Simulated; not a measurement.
# AlBClH3: a spread of methods and bases, part 2 of 2

Gaussian basis; the settings change from run to run.

## 7. B3LYP5/6-31G*

Options: charge -1, multiplicity 2.

The input, in.yaml:

```yaml
crystal:
  periodic: [false, false, false]
  atoms:
    - {symbol: Al, position_ang: [-0.701072, 0.444257, -0.653039]}
    - {symbol: B, position_ang: [0.862189, -0.302387, 0.583765]}
    - {symbol: Cl, position_ang: [0.537080, -1.764489, 1.499940]}
    - {symbol: H, position_ang: [-0.841368, -0.039862, -2.161862]}
    - {symbol: H, position_ang: [-1.776992, 1.460342, -0.069695]}
    - {symbol: H, position_ang: [1.962062, 0.138140, 0.754792]}
basis:
  gaussian: {orbitals: "6-31G*"}
total_charge: -1
magnetization: {spin_polarized: true, initial_magnetization: 1}
hamiltonian: {xc: {name: B3LYP5}}
```

Command:

```
$ dft run in.yaml --threads 2 --pin off --events-out ev --progress --plain --max-ram 4352MiB
```

Output:

```text
Functional definition: B3LYP5
  name "B3LYP5"
  cite "Stephens, Devlin, Chabalowski & Frisch, J. Phys. Chem. 98, 11623 (1994) doi:10.1021/j100096a001"
  cite "Becke, Phys. Rev. A 38, 3098 (1988) doi:10.1103/PhysRevA.38.3098"
  cite "Lee, Yang & Parr, Phys. Rev. B 37, 785 (1988) doi:10.1103/PhysRevB.37.785"
  cite "Vosko, Wilk & Nusair, Can. J. Phys. 58, 1200 (1980) doi:10.1139/p80-159"
  parameter a0 = 0.2
  parameter ax = 0.72
  parameter ac = 0.81
  exchange = (1 - a0 - ax)*slater_x + ax*b88_x + a0*exact_x
  correlation = (1 - ac)*vwn5_c + ac*lyp_c
566 factors; integrals over basis functions are off by at most 6.9e-4 eV
mean field evaluation 1: about -19838.5083 eV, gradient 1.6e1 eV
mean field evaluation 2: about -19836.6848 eV, gradient 2.2e1 eV
mean field evaluation 4: about -19840.6257 eV, gradient 2.1e0 eV
mean field evaluation 8: about -19840.7408 eV, gradient 3.3e-1 eV
mean field evaluation 16: about -19840.7740 eV, gradient 4.8e-2 eV
mean field evaluation 32: about -19840.7741 eV, gradient 1.3e-5 eV
mean field -19840.77413949 eV, -729.1350010666 hartree, gradient 1.3e-5 eV, S^2 0.752411; 3 other end points of the search recorded, 0 dependent functions left out
reference -19840.77439034 eV, -729.1350102849 hartree; 20, 19 occupied and 39, 40 virtual orbitals, 566 factors
Total energy: -19840.77439034 eV, -729.1350102849 hartree
```

Run time: 4 s. Hardware: 2 threads of Arm Neoverse V1, shared host.

⟨S²⟩ 0.752.

## 8. r2SCAN0/aug-pcseg-2

Set apart from the defaults: charge -1, multiplicity 2, high accuracy.

in.yaml: that of step 7 with these lines changed.

```diff
@@ -10,5 +10,7 @@
 basis:
-  gaussian: {orbitals: "6-31G*"}
+  gaussian: {orbitals: aug-pcseg-2}
 total_charge: -1
 magnetization: {spin_polarized: true, initial_magnetization: 1}
-hamiltonian: {xc: {name: B3LYP5}}
+hamiltonian: {xc: {name: r2SCAN0}}
+accuracy: high
+output: {forces: true}
```

Same command.

Output:

```text
Functional definition: r2SCAN0
  name "r2SCAN0"
  cite "Bursch, Neugebauer, Ehlert & Grimme, J. Chem. Phys. 156, 134105 (2022) doi:10.1063/5.0086040"
  cite "Furness, Kaplan, Ning, Perdew & Sun, J. Phys. Chem. Lett. 11, 8208 (2020) doi:10.1021/acs.jpclett.0c02405"
  cite "Furness, Kaplan, Ning, Perdew & Sun, J. Phys. Chem. Lett. 11, 9248 (2020) doi:10.1021/acs.jpclett.0c03077"
  parent r2scan
  parameter a = 0.25
  parameter k0 = 0.174
  parameter k1 = 0.065
  parameter a1 = 4.9479
  exchange = (1 - a)*r2scan_x(k0 = k0, k1 = k1, a1 = a1) + a*exact_x
  correlation = r2scan_c
3313 factors; integrals over basis functions are off by at most 3.3e-9 eV
mean field evaluation 1: about -19840.3713 eV, gradient 2.2e1 eV
mean field evaluation 2: about -19836.5861 eV, gradient 2.9e1 eV
mean field evaluation 4: about -19843.4273 eV, gradient 2.3e0 eV
mean field evaluation 8: about -19843.4925 eV, gradient 2.1e-1 eV
mean field evaluation 16: about -19843.4944 eV, gradient 1.8e-2 eV
mean field evaluation 32: about -19843.4947 eV, gradient 4.7e-5 eV
mean field evaluation 64: about -19842.4527 eV, gradient 6.8e0 eV
mean field evaluation 96: about -19843.4635 eV, gradient 1.2e-1 eV
mean field evaluation 128: about -19843.4790 eV, gradient 1.2e0 eV
mean field -19843.49470497 eV, -729.2349800038 hartree, gradient 8.7e-8 eV, S^2 0.758837; 10 other end points of the search recorded, 0 dependent functions left out
the calculation of the forces begins
reference -19843.49474108 eV, -729.2349813309 hartree; 20, 19 occupied and 195, 196 virtual orbitals, 3313 factors
Total energy: -19843.49474108 eV, -729.2349813309 hartree
Atom 0 at    -0.701072     0.444257    -0.653039 Å, force     1.446554    -0.567896     1.062521 eV/Å
Atom 1 at     0.862189    -0.302387     0.583765 Å, force    -0.162013     1.803536    -1.397283 eV/Å
Atom 2 at     0.537080    -1.764489     1.499940 Å, force    -0.430957    -1.753675     1.115208 eV/Å
Atom 3 at    -0.841368    -0.039862    -2.161862 Å, force    -0.459741     0.182729    -0.410337 eV/Å
Atom 4 at    -1.776992     1.460342    -0.069695 Å, force    -0.524017     0.211897    -0.314152 eV/Å
Atom 5 at     1.962062     0.138140     0.754792 Å, force     0.130174     0.123409    -0.055957 eV/Å
Dipole moment:    -0.266578    -0.222091     0.035919 e Å
```

Wall time 6.6 min (2 threads of Arm Neoverse V1, shared host); peak memory 1.7 GiB.

Largest force 2.287 eV/Å, ⟨S²⟩ 0.759.

## 9. B97/def2-TZVPD

Options: a point charge of -1.00 e beside it, relativity set to scalar.

in.yaml: that of step 8 with these lines changed.

```diff
@@ -10,7 +10,4 @@
 basis:
-  gaussian: {orbitals: aug-pcseg-2}
-total_charge: -1
-magnetization: {spin_polarized: true, initial_magnetization: 1}
-hamiltonian: {xc: {name: r2SCAN0}}
-accuracy: high
+  gaussian: {orbitals: def2-TZVPD, point_charges: [{charge: -1.00, position_ang: [5.453, -0.034, -0.514]}]}
+hamiltonian: {xc: {name: B97}, pseudopotentials: {relativity: scalar}}
 output: {forces: true}
```

Launched as before.

Output:

```text
Functional definition: B97
  name "B97"
  cite "Becke, J. Chem. Phys. 107, 8554 (1997) doi:10.1063/1.475007"
  parameter cx = 0.1943
  parameter cx0 = 0.8094
  parameter cx1 = 0.5073
  parameter cx2 = 0.7481
  parameter css0 = 0.1737
  parameter css1 = 2.3487
  parameter css2 = -2.4868
  parameter cos0 = 0.9454
  parameter cos1 = 0.7471
  parameter cos2 = -4.5961
  exchange = spin_sum(e_x_unif_s*poly(b97_u_x, cx0, cx1, cx2)) + cx*exact_x
  correlation = spin_sum(e_c_pw_same_spin*poly(b97_u_same, css0, css1, css2))
      + integral(e_c_pw_opposite_spin*poly(b97_u_opposite, cos0, cos1, cos2))
887 factors; their error is unknown
mean field evaluation 1: about -19886.4511 eV, gradient 2.0e1 eV
mean field evaluation 2: about -19886.7430 eV, gradient 1.8e1 eV
mean field evaluation 4: about -19887.7288 eV, gradient 1.0e0 eV
mean field evaluation 8: about -19887.7567 eV, gradient 1.2e-1 eV
mean field -19887.75676842 eV, -730.8615808337 hartree, gradient 5.0e-5 eV, S^2 0.000000; 0 other end points of the search recorded, 0 dependent functions left out
the calculation of the forces begins
reference -19887.75680792 eV, -730.8615822855 hartree; 19, 19 occupied and 134, 134 virtual orbitals, 887 factors
Total energy: -19887.75680792 eV, -730.8615822855 hartree
Relativity: scalar
Atom 0 at    -0.701072     0.444257    -0.653039 Å, force     0.253540    -0.043102     0.003807 eV/Å
Atom 1 at     0.862189    -0.302387     0.583765 Å, force     0.332656     0.340188    -0.142018 eV/Å
Atom 2 at     0.537080    -1.764489     1.499940 Å, force    -0.141261    -0.391475     0.240872 eV/Å
Atom 3 at    -0.841368    -0.039862    -2.161862 Å, force    -0.112820     0.022793    -0.035665 eV/Å
Atom 4 at    -1.776992     1.460342    -0.069695 Å, force    -0.109509     0.054273    -0.024744 eV/Å
Atom 5 at     1.962062     0.138140     0.754792 Å, force    -0.144397     0.001009    -0.043440 eV/Å
Dipole moment:     0.335164     0.131212    -0.066811 e Å
```

Run time: 6 s. Hardware: 2 threads of Arm Neoverse V1, shared host; peak memory 0.33 GiB.

Largest force 0.497 eV/Å, dipole 1.76 D.

## 10. r2SCAN50/cc-pVTZ-DK

Set apart from the defaults: D3(BJ) dispersion.

in.yaml: that of step 9 with these lines changed.

```diff
@@ -10,4 +10,3 @@
 basis:
-  gaussian: {orbitals: def2-TZVPD, point_charges: [{charge: -1.00, position_ang: [5.453, -0.034, -0.514]}]}
-hamiltonian: {xc: {name: B97}, pseudopotentials: {relativity: scalar}}
-output: {forces: true}
+  gaussian: {orbitals: cc-pVTZ-DK}
+hamiltonian: {xc: {name: r2SCAN50}, dispersion: d3bj}
```

Launched as before.

Output:

```text
Warning: the engine holds no damping parameters fitted to this dispersion correction and functional, so the run takes those fitted to r2scan50 beside the three-body term, which d3bj leaves out (hamiltonian.dispersion, under Limitations)
Functional definition: r2SCAN50
  name "r2SCAN50"
  cite "Bursch, Neugebauer, Ehlert & Grimme, J. Chem. Phys. 156, 134105 (2022) doi:10.1063/5.0086040"
  cite "Furness, Kaplan, Ning, Perdew & Sun, J. Phys. Chem. Lett. 11, 8208 (2020) doi:10.1021/acs.jpclett.0c02405"
  cite "Furness, Kaplan, Ning, Perdew & Sun, J. Phys. Chem. Lett. 11, 9248 (2020) doi:10.1021/acs.jpclett.0c03077"
  parent r2scan
  parameter a = 0.5
  parameter k0 = 0.174
  parameter k1 = 0.065
  parameter a1 = 4.9479
  exchange = (1 - a)*r2scan_x(k0 = k0, k1 = k1, a1 = a1) + a*exact_x
  correlation = r2scan_c
1067 factors; their error is unknown
mean field evaluation 1: about -19892.6188 eV, gradient 1.1e1 eV
mean field evaluation 2: about -19893.0035 eV, gradient 5.1e0 eV
mean field evaluation 4: about -19893.0836 eV, gradient 5.0e-1 eV
mean field evaluation 8: about -19893.3624 eV, gradient 2.3e-2 eV
mean field -19893.36241015 eV, -731.0675843678 hartree, gradient 7.8e-6 eV, S^2 0.000000; 0 other end points of the search recorded, 0 dependent functions left out
reference -19893.36241816 eV, -731.0675846620 hartree; 19, 19 occupied and 121, 121 virtual orbitals, 1067 factors
Total energy: -19893.40061188 eV, -731.0689882555 hartree
Relativity: scalar
```

Run time: 3.4 s. Hardware: 2 threads of Arm Neoverse V1, shared host.

## 11. All runs side by side

| level | charge | multiplicity | geometry | functions | energy (eV) | time |
| --- | --- | --- | --- | --- | --- | --- |
| PBE0-DH/cc-pVTZ-DK | 0 | 3 | shaken | 140 | -19883.482 | 14 s |
| B97M-V/STO-3G | 0 | 1 | relaxed | 26 | -19618.874 | 16 s |
| RPBE/aug-cc-pVDZ | 0 | 1 | relaxed | 104 | -19843.239 | 1.4 s |
| PBE0/6-31G | 0 | 1 | relaxed | 41 | -19834.072 | 0.65 s |
| B2GP-PLYP/ANO-RCC-VTZP | 1 | 2 | shaken | 140 | -19876.226 | 31 s |
| B3LYP5/6-31G* | -1 | 2 | relaxed | 59 | -19840.774 | 4 s |
| r2SCAN0/aug-pcseg-2 | -1 | 2 | relaxed | 215 | -19843.495 | 6.6 min |
| B97/def2-TZVPD | 0 | 1 | relaxed, point charge | 153 | -19887.757 | 6 s |
| r2SCAN50/cc-pVTZ-DK | 0 | 1 | relaxed | 140 | -19893.401 | 3.4 s |

## 12. What came out

This closing draws on all 2 parts.

| quantity | value |
| --- | --- |
| runs | 9 |
| quickest | PBE0/6-31G, 0.65 s |
| slowest | r2SCAN0/aug-pcseg-2, 6.6 min |
| spread of total energies, same state and geometry | 274.5 eV |
| dipole, same state and geometry | 1.06 to 1.50 D |

In words: Run time spans a factor of 606, from PBE0/6-31G to r2SCAN0/aug-pcseg-2. The jobs differ in tasks and options as well as level. The totals spread over 275 eV; they can't be compared across methods or bases. Some of these runs are scalar-relativistic and others not, which shifts the totals of all-electron atoms past neon by eV; core potentials, where a basis has them, take the core out of the total altogether. At the PBE0-D4/def2-TZVP geometry and in the same state, runs without warnings or point charges leave forces up to 2.06 eV/Å (B97M-V/STO-3G).
